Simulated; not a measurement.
Zr (hcp (Mg type)): measured values beside static-lattice DFT from the program (plane waves, PAW), each functional on its own relaxed cell.

Basis and source of the measured values:
- V: static lattice; 0 K; as given in K. Lejaeghere, V. Van Speybroeck, G. Van Oost et al., Critical reviews in solid state and materials sciences (2013), arXiv:1204.2733
- B₀: static lattice; 0 K; zero-point energy and finite temperature contributions removed; sources disagree; as given in Vázquez-Parga, Fernández-Martínez, Viñes, J. Chem. Theory Comput. (2023), doi:10.1021/acs.jctc.3c00612
- C11, C12, C13, C33, C44: 0 K or low temperature; 4 K; as given in Emmanuel Clouet, Physical Review B (2012), arXiv:1210.1082

| quantity | measured | LDA | PBE | PBEsol | r²SCAN |
|---|---|---|---|---|---|
| V (Å³/atom) | 23.18 | 21.79 | 23.39 | 22.47 | 23.51 |
| B₀ (GPa) | 95.9 | 101 | 93.1 | 97.6 | 95.2 |
| C11 (GPa) | 155 | 128 | – | 135 | 146 |
| C12 (GPa) | 67.2 | 89.7 | – | 79.3 | 71.0 |
| C13 (GPa) | 64.6 | 81.0 | – | 72.7 | 63.0 |
| C33 (GPa) | 172 | 175 | – | 172 | 169 |
| C44 (GPa) | 36.3 | 18.0 | – | 22.5 | 31.3 |

Errors where the measurement is reduced to the static lattice: V: LDA -6.0 %, PBE 0.9 %, PBEsol -3.1 %, r²SCAN 1.4 %.

Where the basis is not the static lattice, differences also hold thermal and zero-point effects, which the calculations leave out.

All cells were relaxed under the symmetry of their starts (and spin orders); stability against distortions was not tested throughout. Named crystals with no word on spin ran without spin polarisation. Spin–orbit coupling is left out wherever it is not named.

Potentials: the earlier of the program's two PAW sets. The files were generated under PBE; for other functionals the program regenerates the frozen cores, and for LDA and PBEsol the local potential too.

The program is a plane-wave DFT code.
